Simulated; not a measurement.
## Sc: computed property card

Sc:
```yaml
crystal:
  lattice:
    - [3.28914, 0.00000, 0.00000]
    - [-1.64457, 2.84848, 0.00000]
    - [0.00000, 0.00000, 5.33520]
  atoms:
    - { symbol: Sc, position: [0.33333, 0.66667, 0.25000] }
    - { symbol: Sc, position: [0.66667, 0.33333, 0.75000] }
```
The run is spin-polarised; directions of the spins, atom by atom: ↑ ↑.

Space group P6_3/mmc (No. 194), hcp (Mg type); conventional cell a = b = 3.2891 Å, c = 5.3352 Å, α = β = 90.00°, γ = 120.00°.

Method: plane-wave PAW r²SCAN. The cell and atoms are relaxed at this level. Other levels are named where they apply.

### Cell and energy

- Volume per atom = 24.99 Å³
- Density = 2.99 g/cm³

### Electronic structure

* **Electronic character**: metallic (no gap)
* **Density of states at the Fermi level**: 0.84 states/eV per atom (mean over ±0.08 eV)

### Magnetism

- Magnetic order: ferromagnetic
- Net moment: 0.68 μB per atom

### Mechanics

Bulk modulus (Birch–Murnaghan fit): 56.8 GPa
Pressure derivative B′: 3.3
Elastic constants (relaxed ions, GPa): C11 = 106, C12 = 43.1, C13 = 23.1, C33 = 120, C44 = 34.9
Mechanical stability: stable (all eigenvalues of C positive)
Hill bulk and shear moduli: 56.8 and 36.0 GPa
Young's modulus: 89.2 GPa
Poisson's ratio: 0.24
Debye temperature from the elastic constants: 392 K

Measured values beside these (the calculation is for a static lattice, so differences also hold thermal and zero-point effects unless the basis says static lattice):

| quantity | measured | r²SCAN | basis and source |
|---|---|---|---|
| V (Å³/atom) | 24.77 | 24.99 | static lattice; 0 K; as given in K. Lejaeghere, V. Van Speybroeck, G. Van Oost et al., Critical reviews in solid state and materials sciences (2013), arXiv:1204.2733 |
| B₀ (GPa) | 55.6 | 56.8 | static lattice; 0 K; zero-point energy and finite temperature contributions removed; sources disagree; as given in Vázquez-Parga, Fernández-Martínez, Viñes, J. Chem. Theory Comput. (2023), doi:10.1021/acs.jctc.3c00612 |
| C11 (GPa) | 99.0 | 106 | temperature not stated; as given in Michael J. Mehl, Dimitrios A. Papaconstantopoulos, Physical review. B, Condensed matter (1996), arXiv:mtrl-th/9602003 |
| C13 (GPa) | 29.0 | 23.1 | temperature not stated; as given in Michael J. Mehl, Dimitrios A. Papaconstantopoulos, Physical review. B, Condensed matter (1996), arXiv:mtrl-th/9602003 |
| C33 (GPa) | 107 | 120 | temperature not stated; as given in Michael J. Mehl, Dimitrios A. Papaconstantopoulos, Physical review. B, Condensed matter (1996), arXiv:mtrl-th/9602003 |
| C44 (GPa) | 28.0 | 34.9 | temperature not stated; as given in Michael J. Mehl, Dimitrios A. Papaconstantopoulos, Physical review. B, Condensed matter (1996), arXiv:mtrl-th/9602003 |

The cell was relaxed with r²SCAN under the symmetry of its start. The final state is ferromagnetic, chosen from 5 collinear starts compared on coarse meshes (ties went to the first, and starts can fall back to one state), not a proven ground state. Other orbital occupations within this spin state were not tried. As this level gives no gap, shear constants depend on the k-mesh and smearing (Fermi–Dirac, 0.1 eV here). Axis ratios of metals converge slowly with the k-mesh, so a and c are less sure than the volume.

Potentials: the earlier of the program's two PAW sets. The files were generated under PBE; for other functionals the program regenerates the frozen cores, and for LDA and PBEsol the local potential too.
